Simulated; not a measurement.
Data sheet: Cs (DFT)

Cs:
```yaml
crystal:
  lattice:
    - [-3.12148, 3.12148, 3.12148]
    - [3.12148, -3.12148, 3.12148]
    - [3.12148, 3.12148, -3.12148]
  atoms:
    - { symbol: Cs, position: [0.00000, 0.00000, 0.00000] }
```

Space group Im-3m (No. 229), bcc (W type); conventional cell a = 6.2430 Å, b = 6.2430 Å, c = 6.2430 Å, α = 90.00°, β = 90.00°, γ = 90.00°.

Method: r²SCAN+D4 in a plane-wave PAW code. Geometry: relaxed at this level of theory. Other levels are named where they apply.

**Cell and energy**

```json
{
 "volume_per_atom": "121.66 Å³",
 "density": "1.81 g/cm³"
}
```

**Electronic structure**

```json
{
 "electronic_character": "metallic (no gap)",
 "Density of states at the Fermi level": "1.2 states/eV per atom (mean over ±0.08 eV)"
}
```

Measured values beside these (the calculation is for a static lattice, so differences also hold thermal and zero-point effects unless the basis says static lattice):

| quantity | measured | r²SCAN+D4 | basis and source |
|---|---|---|---|
| a (Å) | 6.039 | 6.243 | static lattice; 0 K; as given in Gábor I. Csonka, John P. Perdew, Adrienn Ruzsinszky et al., Physical Review B (2009), arXiv:0903.4037 |

The cell was relaxed with r²SCAN+D4 under the symmetry of its start. The pairwise dispersion correction was not fitted to metals. Scalar-relativistic: spin–orbit coupling is off unless named, which matters more the heavier the elements.

Potentials: the earlier of the program's two PAW sets. The files were generated under PBE; for other functionals the program regenerates the frozen cores, and for LDA and PBEsol the local potential too.
